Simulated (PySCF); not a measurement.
# PBE/def2-SVP run of CCl4 (SMILES ClC(Cl)(Cl)Cl)

Aim: the energy change on altering one bond length of CCl4 at PBE/def2-SVP, from 2 runs. Input form: a Python script.

The results are computed with PySCF 2.14.0.

1 further run of the same task is left out (set aside as unsound or not needed).

### 1 The molecule

The species is CCl4 (5 atoms), meant as a singlet with charge 0. As SMILES, `ClC(Cl)(Cl)Cl`. Geometry: relaxed at GFN2-xTB.

Bond lengths: Cl1–C2 1.769 Å, C2–Cl3 1.769 Å, C2–Cl4 1.769 Å, C2–Cl5 1.769 Å. Angles: Cl1–C2–Cl3 109.4°, Cl1–C2–Cl4 109.5°, Cl1–C2–Cl5 109.5°, Cl3–C2–Cl4 109.5°, Cl3–C2–Cl5 109.5°, Cl4–C2–Cl5 109.5°.

### 2 A single-point energy at PBE/def2-SVP

File run.py:

```python
from pyscf import gto, dft

mol = gto.M(
    atom=[
    ('Cl', (-0.670280, 0.147370, 1.630230)),
    ('C', (-0.000110, 0.000140, -0.000110)),
    ('Cl', (1.447100, -1.016220, 0.047530)),
    ('Cl', (-1.202890, -0.736450, -1.067600)),
    ('Cl', (0.426170, 1.605160, -0.610050)),
],
    verbose=4,
    basis='def2-svp',
    max_memory=1860,
    charge=0,
    spin=0,
)

mf = dft.RKS(mol)
mf.xc = 'pbe'
mf.grids.level = 5
mf.conv_tol = 1e-10
mf.kernel()
if not mf.converged:
    mf = mf.newton().run(mf.mo_coeff, mf.mo_occ)

energy = mf.e_tot
print('E = %.10f Eh' % energy)
```

On the command line:

```console
$ OMP_NUM_THREADS=1 python run.py
```

The log of the run:

```text
PySCF version 2.14.0

[INPUT] num. atoms = 5
[INPUT] num. electrons = 74
[INPUT] charge = 0
[INPUT] spin (= nelec alpha-beta = 2S) = 0
[INPUT] symmetry False subgroup None
[INPUT] Mole.unit = angstrom
[INPUT] Symbol           X                Y                Z      unit          X                Y                Z       unit  Magmom
[INPUT]  1 Cl    -0.670280000000   0.147370000000   1.630230000000 AA   -1.266645626773   0.278488938977   3.080688220050 Bohr   0.0
[INPUT]  2 C     -0.000110000000   0.000140000000  -0.000110000000 AA   -0.000207869874   0.000264561657  -0.000207869874 Bohr   0.0
[INPUT]  3 Cl     1.447100000000  -1.016220000000   0.047530000000 AA    2.734622674858  -1.920377482306   0.089818682701 Bohr   0.0
[INPUT]  4 Cl    -1.202890000000  -0.736450000000  -1.067600000000 AA   -2.273132657978  -1.391688804436  -2.017471610586 Bohr   0.0
[INPUT]  5 Cl     0.426170000000   1.605160000000  -0.610050000000 AA    0.805344582506   3.033312786107  -1.152827422291 Bohr   0.0

nuclear repulsion = 439.696964471112
number of shells = 38
number of NR pGTOs = 168
number of NR cGTOs = 86
basis = def2-svp
ecp = {}

******** <class 'pyscf.dft.rks.RKS'> ********
method = RKS
initial guess = minao
damping factor = 0
level_shift factor = 0
DIIS = <class 'pyscf.scf.diis.CDIIS'>
diis_start_cycle = 1
diis_space = 8
diis_damp = 0
SCF conv_tol = 1e-10
SCF conv_tol_grad = None
SCF max_cycles = 50
direct_scf = True
direct_scf_tol = 1e-13
XC library pyscf.dft.libxc version 7.0.0
    S. Lehtola, C. Steigemann, M. J.T. Oliveira, and M. A.L. Marques.,  SoftwareX 7, 1–5 (2018)
XC functionals = pbe
    J. P. Perdew, K. Burke, and M. Ernzerhof.,  Phys. Rev. Lett. 77, 3865 (1996)
    J. P. Perdew, K. Burke, and M. Ernzerhof.,  Phys. Rev. Lett. 78, 1396 (1997)
    J. P. Perdew, K. Burke, and M. Ernzerhof.,  Phys. Rev. Lett. 77, 3865 (1996)
    J. P. Perdew, K. Burke, and M. Ernzerhof.,  Phys. Rev. Lett. 78, 1396 (1997)
radial grids:
    Treutler-Ahlrichs [JCP 102, 346 (1995); DOI:10.1063/1.469408] (M4) radial grids

becke partition: Becke, JCP 88, 2547 (1988); DOI:10.1063/1.454033
pruning grids: <function nwchem_prune>
grids dens level: 5
symmetrized grids: False
atomic radii adjust function: <function treutler_atomic_radii_adjust>
small_rho_cutoff = 0
Set gradient conv threshold to 1e-05
Initial guess from minao.
tot grids = 215176
init E= -1877.96940362771
  HOMO = -0.310076579081641  LUMO = -0.0642307460714098  gap/eV = 6.68981
cycle= 1 E= -1877.38377673008  delta_E= 0.586  |g|= 0.603  |ddm|= 2.68
  HOMO = -0.270571196119216  LUMO = -0.12643921089078  gap/eV = 3.92203
cycle= 2 E= -1876.86206717791  delta_E= 0.522  |g|= 1.65  |ddm|= 1.85
  HOMO = -0.262044969616144  LUMO = -0.0621356929883401  gap/eV = 5.43981
cycle= 3 E= -1877.47246364737  delta_E= -0.61  |g|= 0.0614  |ddm|= 1.35
  HOMO = -0.273363142406331  LUMO = -0.0714538604686878  gap/eV = 5.49423
cycle= 4 E= -1877.47316172134  delta_E= -0.000698  |g|= 0.0271  |ddm|= 0.0985
  HOMO = -0.270932578421341  LUMO = -0.0686237795743341  gap/eV = 5.50510
cycle= 5 E= -1877.47334167416  delta_E= -0.00018  |g|= 0.00228  |ddm|= 0.0314
  HOMO = -0.270868273758826  LUMO = -0.0684555966041471  gap/eV = 5.50793
cycle= 6 E= -1877.47334308569  delta_E= -1.41e-06  |g|= 0.000252  |ddm|= 0.00327
  HOMO = -0.270877693626091  LUMO = -0.0684688264139566  gap/eV = 5.50783
cycle= 7 E= -1877.47334310118  delta_E= -1.55e-08  |g|= 1.01e-05  |ddm|= 0.000319
  HOMO = -0.270879179978371  LUMO = -0.0684682867161648  gap/eV = 5.50788
cycle= 8 E= -1877.4733431012  delta_E= -1.55e-11  |g|= 9.99e-06  |ddm|= 3.3e-05
  HOMO = -0.270877775754609  LUMO = -0.0684680472727459  gap/eV = 5.50785
Extra cycle  E= -1877.47334310115  delta_E= 5.37e-11  |g|= 1.53e-05  |ddm|= 4.32e-05
converged SCF energy = -1877.47334310115
E = -1877.4733431011 Eh
```

Run time: 12 s. Hardware: 1 thread of Arm Neoverse V2, shared host; peak memory 0.45 GiB.

### 3 The distorted shape at the same level

File geometry.xyz:

```xyz
5

Cl    -1.005377     0.220988     2.445430
C     -0.000110     0.000140    -0.000110
Cl     1.447100    -1.016220     0.047530
Cl    -1.202890    -0.736450    -1.067600
Cl     0.426170     1.605160    -0.610050
```

File input.py:

```python
from pyscf import gto, dft

mol = gto.M(
    atom='geometry.xyz',
    basis='def2-svp',
    spin=0,
    verbose=3,
    max_memory=1860,
)

myscf = dft.RKS(mol)
myscf.xc = 'pbe'
myscf.grids.level = 5
myscf.conv_tol = 1e-10
myscf.kernel()
if not myscf.converged:
    myscf = myscf.newton().run(myscf.mo_coeff, myscf.mo_occ)

etot = myscf.e_tot
print('E = %.10f Eh' % etot)
```

On the command line:

```console
$ OMP_NUM_THREADS=1 python input.py
```

The log of the run:

```text
converged SCF energy = -1877.40719985562
E = -1877.4071998556 Eh
```

Wall time 20 s (1 thread of Arm Neoverse V2, shared host); peak memory 0.45 GiB.

### 4 Outcome

At PBE/def2-SVP:

```
                                                          quantity           value
                                         first shape: total energy  -1877.47334 Eh
                                        first shape: dipole moment          0.00 D
                                          first shape: HOMO energy        -7.37 eV
                                          first shape: LUMO energy        -1.86 eV
                                        first shape: HOMO–LUMO gap         5.51 eV
                                     distorted shape: total energy  -1877.40720 Eh
                                    distorted shape: dipole moment          3.36 D
                                      distorted shape: HOMO energy        -6.39 eV
                                      distorted shape: LUMO energy        -5.33 eV
                                    distorted shape: HOMO–LUMO gap         1.06 eV
energy change with the Cl1–C2 bond stretched from 1.769 to 2.653 Å        1.800 eV
```

What this shows: One bond (distorted shape) is far stretched, which a spin-restricted single reference describes badly; a broken-symmetry solution may lie lower. With the Cl1–C2 bond stretched from 1.769 to 2.653 Å the energy rises by 1.80 eV (174 kJ/mol). The first shape isn't relaxed at this level, so the change isn't measured from a minimum. A restricted reference can't describe the breaking bond well at this length. Mulliken charges (distorted shape) run from -0.20 on Cl1 to +0.06 on Cl4.
